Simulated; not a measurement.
# C3HP: harmonic frequencies at the relaxed geometry in Python

At which frequencies does C3HP vibrate? Wanted for C3HP: harmonic frequencies at the relaxed geometry. SMILES: C#CC#P.

Computed with the Python package of the program. Level of theory: Hartree-Fock/6-31G*.

**What was measured.**

From “Descendant of the X-ogen carrier and a "mass of 69": Infrared action spectroscopic detection of HC3O^+ and HC3S^+”, 2020, arxiv:2005.11515, for the gas of C3HP: rotational constant 2656.39 MHz.

The results are compared with them further down.

## (1) The structure

Bond lengths: C1–C2 1.205 Å, C2–C3 1.412 Å, C3–P4 1.542 Å, C1–H5 1.058 Å. Angles: C1–C2–C3 180.0°, C2–C1–H5 180.0°, C2–C3–P4 180.0°.

The script reads c3hp.xyz:

```xyz
5

C    -1.38320   -0.05590    0.03240
C    -0.17920   -0.00720    0.00420
C     1.23100    0.04980   -0.02880
P     2.77180    0.11210   -0.06490
H    -2.44040   -0.09870    0.05720
```

## (2) The code

Contents of run_freq.py:

```python
"""Harmonic frequencies of C3HP at its relaxed geometry."""

import itertools

import dft as az
from ase.data import atomic_numbers, covalent_radii
import numpy as np


def main() -> None:
    geometry = az.Crystal.molecule_from_extxyz("c3hp.xyz")

    calculation = geometry.calculation().basis(gaussian="6-31G*").functional("HF")
    symbols = [site.symbol for site in geometry.cartesian_sites]
    start = np.array([site.position_ang for site in geometry.cartesian_sites], dtype=float)
    r = calculation.relax(force_tolerance=0.003, max_steps=100).run().report
    end = np.array(r["positions_ang"])

    # pairs closer than 1.2 times the sum of covalent radii, before or after
    radius = [covalent_radii[atomic_numbers[s]] for s in symbols]
    span = lambda where, i, j: np.linalg.norm(where[i] - where[j])
    bonded = [(i, j) for i, j in itertools.combinations(range(len(symbols)), 2) if min(span(start, i, j), span(end, i, j)) < 1.2 * (radius[i] + radius[j])]
    print("pair        before    after (A)")
    for i, j in bonded:
        print(f"{symbols[i]}{i}-{symbols[j]}{j}".ljust(10), f"{span(start, i, j):8.4f} {span(end, i, j):8.4f}")

    # frequencies need a stationary point, so they are taken at the relaxed geometry
    minimum = az.Crystal.molecule()
    for symbol, place in zip(symbols, end):
        minimum = minimum.atom(symbol, place.tolist())
    vibrating = (
        minimum.calculation()
        .basis(gaussian="6-31G*")  # the orbital basis, by name
        .functional("HF")
        .phonons(temperatures=(200, 600, 100))
    )
    vib = vibrating.run().report["vibrations"]
    sums = vib["harmonic_sums"]
    modes = [m["omega_inv_cm"] for m in sums["modes_at_gamma"] if m["rigid_motion"] == "no"]
    for number, w in enumerate(modes, start=1):
        print(f"mode {number:2d} {w:9.1f} 1/cm {w / 8065.544 * 1000:8.2f} meV")
    print("imaginary modes:", sum(w < 0 for w in modes), " zero-point energy:", round(sums["zero_point_energy_ev"], 4), "eV")
    print("T (K)   F_vib (eV)   S_vib (meV/K)   C_vib (meV/K)")
    for row in zip(sums["temperatures_k"], sums["vibrational_free_energy_ev"], vib["entropy_ev_per_k"], vib["heat_capacity_ev_per_k"]):
        print(f"{row[0]:6.1f} {row[1]:11.4f} {1000 * row[2]:13.4f} {1000 * row[3]:15.4f}")


if __name__ == "__main__":
    main()
```

## (3) The run

Run with:

```sh
> python run_freq.py
```

The program printed:

```text
pair        before    after (A)
C0-C1        1.2053   1.1912
C0-H4        1.0584   1.0572
C1-C2        1.4117   1.3830
C2-P3        1.5425   1.5216
mode  1     229.9 1/cm    28.50 meV
mode  2     229.9 1/cm    28.50 meV
mode  3     579.2 1/cm    71.81 meV
mode  4     579.2 1/cm    71.81 meV
mode  5     748.1 1/cm    92.75 meV
mode  6     799.0 1/cm    99.07 meV
mode  7     799.0 1/cm    99.07 meV
mode  8    1730.1 1/cm   214.51 meV
mode  9    2391.5 1/cm   296.50 meV
mode 10    3661.9 1/cm   454.01 meV
imaginary modes: 0  zero-point energy: 0.7283 eV
T (K)   F_vib (eV)   S_vib (meV/K)   C_vib (meV/K)
 200.0      0.7202        0.1243          0.2157
 300.0      0.7022        0.2366          0.3412
 400.0      0.6729        0.3479          0.4312
 500.0      0.6329        0.4514          0.4953
 600.0      0.5830        0.5462          0.5440
```

Run time: 22 s. Hardware: 1 thread of Arm Neoverse V2, shared host; peak memory 0.19 GiB.

## (4) The runs side by side

From the records of these 2 runs:

```csv
run,kind of run,energy from run 1 (eV),SCF cycles in all,CPU time (s)
1,relaxation,0.0000,44,3.6
2,phonons,0.0000,199,18
```

## (5) How the relaxation of run 1 went

Relaxation path:

| step | energy from step 1 (eV) | largest force component (eV/Å) |
| --- | --- | --- |
| 1 | 0.0000 | 1.7130 |
| 2 | -0.0460 | 0.6052 |
| 3 | -0.0489 | 0.0215 |
| 4 | -0.0490 | 0.0015 |

Step 1 is the start.

Before: Bond lengths: C1–C2 1.205 Å, C2–C3 1.412 Å, C3–P4 1.542 Å, C1–H5 1.058 Å. Angles: C1–C2–C3 180.0°, C2–C1–H5 180.0°, C2–C3–P4 180.0°.

After: Bond lengths: C1–C2 1.191 Å, C2–C3 1.383 Å, C3–P4 1.522 Å, C1–H5 1.057 Å. Angles: C1–C2–C3 180.0°, C2–C1–H5 180.0°, C2–C3–P4 180.0°.

## (6) Harmonic frequencies

Frequencies (cm⁻¹; negative: imaginary): 230, 230, 579, 579, 748, 799, 799, 1730, 2391, 3662.

## (7) Results

```
                             quantity        value
                        runs compared            2
     moves of the relaxation of run 1            3
               energy gained in run 1     0.049 eV
last largest force component of run 1  0.0015 eV/Å
                    highest frequency    3662 cm⁻¹
                      imaginary modes            0
                    zero-point energy     0.728 eV
```

**Reading.** The dearest, run 2 (phonons), took some 4.9 times as long as run 1 (relaxation). The relaxed geometry gives a rotational constant B of 2699.2 MHz for the commonest isotopes; measured is 2656.39 MHz (quoted in “Descendant of the X-ogen carrier and a "mass of 69": Infrared action spectroscopic detection of HC3O^+ and HC3S^+”, 2020, arxiv:2005.11515), a miss of +1.6 %. Ground-state constants hold zero-point motion. Run 1: After 3 moves the largest shift is 0.040 Å, of atom 4 (P). All frequencies are real, so the geometry is a minimum. The values are harmonic; measured fundamentals also hold anharmonic shifts, mostly downward for stretches. The frequencies are harmonic and unscaled, in a modest basis.
